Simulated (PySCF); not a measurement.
**HNCO (isocyanic acid): BLYP/def2-TZVPP**

What is the energy change on altering one bond length of HNCO (isocyanic acid) at BLYP/def2-TZVPP? Input form: a Python script.

The calculation is run with PySCF 2.14.0.

1 further run of the same task is left out (set aside as unsound or not needed).

**Experimental background.**

Double ionization of gaseous HNCO, studied in an effusive jet by photoelectron–photoelectron coincidence at a photon energy of 40.8 eV, sets in at 32.2 ± 0.2 eV and peaks at 32.8 ± 0.3 eV [1]. The peak is reported as the vertical energy, and is therefore the figure to set beside a calculation at the neutral geometry. With the help of a calculation, the band is assigned to the ³A″ ground state of HNCO²⁺, formed by removing one electron each from the 2a″ and 9a′ orbitals [1]. The vertical triple ionization energy is 65 ± 1 eV, derived from spectral onsets in multi-electron coincidence measurements involving C 1s hole and core–valence states [1].

Infrared bands of the monomer isolated in solid argon at 10 K lie at 3511.5 cm⁻¹ (N–H stretch, in a region containing a Fermi resonance doublet), 770.0 cm⁻¹ (HNC bend) and 573.5 cm⁻¹ (NCO bend) [4]. The antisymmetric NCO stretch is at 2259.0 cm⁻¹ [3][4]. For the N–H stretch, anharmonicity places the observed fundamental well below the harmonic frequency, and the argon matrix lowers it by roughly a further 30 cm⁻¹ from the gas-phase position.

A pure HNCO multilayer on gold at 17 K, examined by reflection–absorption infrared spectroscopy, absorbs at 2240 cm⁻¹ (N=C=O asymmetric stretch) and at 3231, 3362 and 3554 cm⁻¹, all three assigned to N–H stretching [2]. These bands belong to the molecular solid and not to the free molecule; hydrogen bonding probably accounts for the two lower N–H positions. The 3554 cm⁻¹ band lies above that of the argon-isolated monomer, which is unusual for a hydrogen-bonded N–H stretch and makes its assignment doubtful.

Sources

[1] "Double and triple ionization of isocyanic acid" (2019, arXiv:1908.11441)
[2] "Hydrogenation at low temperatures does not always lead to saturation: the case of HNCO" (2015, arXiv:1502.03282)
[3] "Structure and IR Spectroscopic Properties of HNCO Complexes with SO2 Isolated in Solid Argon" (2021, doi:10.3390/molecules26216441)
[4] "Experimental FTIR-MI and Theoretical Studies of Isocyanic Acid Aggregates" (2023, doi:10.3390/molecules28031430)

This is context; the session makes no direct comparison.

### 1 The structure to begin with

HNCO: 4 atoms, total charge 0, spin state singlet. SMILES: `N=C=O`. The shape is that of a PBE0-D4/def2-TZVP optimisation.

Bond lengths: N1–C2 1.208 Å, C2–O3 1.161 Å, N1–H4 1.004 Å. Angles: N1–C2–O3 173.0°, C2–N1–H4 125.4°.

### 2 A single-point energy at BLYP/def2-TZVPP

run.py

```python
from pyscf import gto, dft

mol = gto.M(
    atom='''
N    0.505000  -0.390800  -0.422600
C   -0.462300   0.160800   0.046400
O   -1.461800   0.645200   0.383400
H    1.419000  -0.415200  -0.007200
''',
    verbose=4,
    basis='def2-tzvpp',
    max_memory=1860,
)

mf = dft.RKS(mol)
mf.xc = 'blyp'
mf.grids.level = 5
mf.conv_tol = 1e-10
mf.kernel()
if not mf.converged:
    mf = mf.newton().run(mf.mo_coeff, mf.mo_occ)

energy = mf.e_tot
print('E = %.10f Eh' % energy)
```

Command:

```bash
$ OMP_NUM_THREADS=1 python run.py
```

The program printed:

```text
PySCF version 2.14.0

[INPUT] num. atoms = 4
[INPUT] num. electrons = 22
[INPUT] charge = 0
[INPUT] spin (= nelec alpha-beta = 2S) = 0
[INPUT] symmetry False subgroup None
[INPUT] Mole.unit = angstrom
[INPUT] Symbol           X                Y                Z      unit          X                Y                Z       unit  Magmom
[INPUT]  1 N      0.505000000000  -0.390800000000  -0.422600000000 AA    0.954311692905  -0.738504969480  -0.798598260241 Bohr   0.0
[INPUT]  2 C     -0.462300000000   0.160800000000   0.046400000000 AA   -0.873620387386   0.303867960830   0.087683292180 Bohr   0.0
[INPUT]  3 O     -1.461800000000   0.645200000000   0.383400000000 AA   -2.762401648889   1.219251295569   0.724520996158 Bohr   0.0
[INPUT]  4 H      1.419000000000  -0.415200000000  -0.007200000000 AA    2.681521370758  -0.784614286919  -0.013606028097 Bohr   0.0

nuclear repulsion = 59.4805940974794
number of shells = 39
number of NR pGTOs = 154
number of NR cGTOs = 107
basis = def2-tzvpp
ecp = {}

******** <class 'pyscf.dft.rks.RKS'> ********
method = RKS
initial guess = minao
damping factor = 0
level_shift factor = 0
DIIS = <class 'pyscf.scf.diis.CDIIS'>
diis_start_cycle = 1
diis_space = 8
diis_damp = 0
SCF conv_tol = 1e-10
SCF conv_tol_grad = None
SCF max_cycles = 50
direct_scf = True
direct_scf_tol = 1e-13
XC library pyscf.dft.libxc version 7.0.0
    S. Lehtola, C. Steigemann, M. J.T. Oliveira, and M. A.L. Marques.,  SoftwareX 7, 1–5 (2018)
XC functionals = blyp
    A. D. Becke.,  Phys. Rev. A 38, 3098 (1988)
    C. Lee, W. Yang, and R. G. Parr.,  Phys. Rev. B 37, 785 (1988)
    B. Miehlich, A. Savin, H. Stoll, and H. Preuss.,  Chem. Phys. Lett. 157, 200 (1989)
radial grids:
    Treutler-Ahlrichs [JCP 102, 346 (1995); DOI:10.1063/1.469408] (M4) radial grids

becke partition: Becke, JCP 88, 2547 (1988); DOI:10.1063/1.454033
pruning grids: <function nwchem_prune>
grids dens level: 5
symmetrized grids: False
atomic radii adjust function: <function treutler_atomic_radii_adjust>
small_rho_cutoff = 0
Set gradient conv threshold to 1e-05
Initial guess from minao.
tot grids = 151616
init E= -169.177150834533
  HOMO = -0.328282260786086  LUMO = -0.0555454303731153  gap/eV = 7.42155
cycle= 1 E= -168.609682102815  delta_E= 0.567  |g|= 0.835  |ddm|= 1.91
  HOMO = -0.161971779145109  LUMO = -0.00380923895048824  gap/eV = 4.30382
cycle= 2 E= -167.835733708443  delta_E= 0.774  |g|= 2.16  |ddm|= 1.53
  HOMO = -0.23323615838892  LUMO = -0.0122600731143336  gap/eV = 6.01307
cycle= 3 E= -168.652317092229  delta_E= -0.817  |g|= 0.606  |ddm|= 1.31
  HOMO = -0.265537055212015  LUMO = -0.0231059459053817  gap/eV = 6.59689
cycle= 4 E= -168.728470679389  delta_E= -0.0762  |g|= 0.163  |ddm|= 0.383
  HOMO = -0.27248666888077  LUMO = -0.0362776158091762  gap/eV = 6.42758
cycle= 5 E= -168.733571385976  delta_E= -0.0051  |g|= 0.0476  |ddm|= 0.107
  HOMO = -0.266578310360419  LUMO = -0.0304039163698171  gap/eV = 6.42663
cycle= 6 E= -168.734084459965  delta_E= -0.000513  |g|= 0.0102  |ddm|= 0.0395
  HOMO = -0.266540670440712  LUMO = -0.0304131474159561  gap/eV = 6.42536
cycle= 7 E= -168.734112278178  delta_E= -2.78e-05  |g|= 0.000984  |ddm|= 0.00796
  HOMO = -0.266571508026217  LUMO = -0.0304457447915212  gap/eV = 6.42531
cycle= 8 E= -168.734112532256  delta_E= -2.54e-07  |g|= 0.000152  |ddm|= 0.000712
  HOMO = -0.266567333495615  LUMO = -0.0304369090106782  gap/eV = 6.42544
cycle= 9 E= -168.734112536699  delta_E= -4.44e-09  |g|= 1.71e-05  |ddm|= 0.000106
  HOMO = -0.266567799245045  LUMO = -0.0304362633423381  gap/eV = 6.42547
cycle= 10 E= -168.734112536754  delta_E= -5.52e-11  |g|= 4.29e-06  |ddm|= 1.22e-05
  HOMO = -0.26656787814321  LUMO = -0.0304362990404705  gap/eV = 6.42547
Extra cycle  E= -168.734112536749  delta_E= 5.34e-12  |g|= 6.38e-06  |ddm|= 6.71e-06
converged SCF energy = -168.734112536749
E = -168.7341125367 Eh
```

Run time: 14 s. Hardware: 1 thread of Intel Xeon at 2.70GHz, shared host; peak memory 0.53 GiB.

### 3 The distorted shape

input.py

```python
from pyscf import gto, dft

mol = gto.M(
    atom=[
    ('N', (-0.591815, -0.361520, -0.921087)),
    ('C', (-1.559115, 0.190080, -0.452087)),
    ('O', (-2.558615, 0.674480, -0.115087)),
    ('H', (1.419000, -0.415200, -0.007200)),
],
    max_memory=1860,
    charge=0,
    basis='def2-tzvpp',
    verbose=3,
)

mf = dft.RKS(mol)
mf.xc = 'blyp'
mf.grids.level = 5
mf.conv_tol = 1e-10
mf.kernel()
if not mf.converged:
    mf = mf.newton().run(mf.mo_coeff, mf.mo_occ)

e_final = mf.e_tot
print(f'total energy: {e_final:.8f} hartree')
```

Command:

```bash
$ OMP_NUM_THREADS=1 python input.py
```

The program printed:

```text
converged SCF energy = -168.559922096889
total energy: -168.55992210 hartree
```

Run time: 19 s. Hardware: 1 thread of Intel Xeon at 2.70GHz, shared host; peak memory 0.53 GiB.

### 4 Outcome

At BLYP/def2-TZVPP:

| quantity | value |
| --- | --- |
| first shape: total energy | -168.73411 Eh |
| first shape: dipole moment | 2.06 D |
| first shape: HOMO energy | -7.25 eV |
| first shape: LUMO energy | -0.83 eV |
| first shape: HOMO–LUMO gap | 6.43 eV |
| distorted shape: total energy | -168.55992 Eh |
| distorted shape: dipole moment | 2.01 D |
| distorted shape: HOMO energy | -7.07 eV |
| distorted shape: LUMO energy | -6.45 eV |
| distorted shape: HOMO–LUMO gap | 0.62 eV |
| energy change with the N1–H4 bond stretched from 1.004 to 2.209 Å | 4.740 eV |

One bond (distorted shape) is far stretched, which a spin-restricted single reference describes badly; a broken-symmetry solution may lie lower. With the N1–H4 bond stretched from 1.004 to 2.209 Å the energy rises by 4.74 eV (109 kcal/mol). The first shape isn't relaxed at this level, so the change isn't measured from a minimum. A restricted reference can't describe the breaking bond well at this length. Mulliken charges (distorted shape) run from -0.22 on N1 to +0.17 on H4; they depend strongly on the basis.
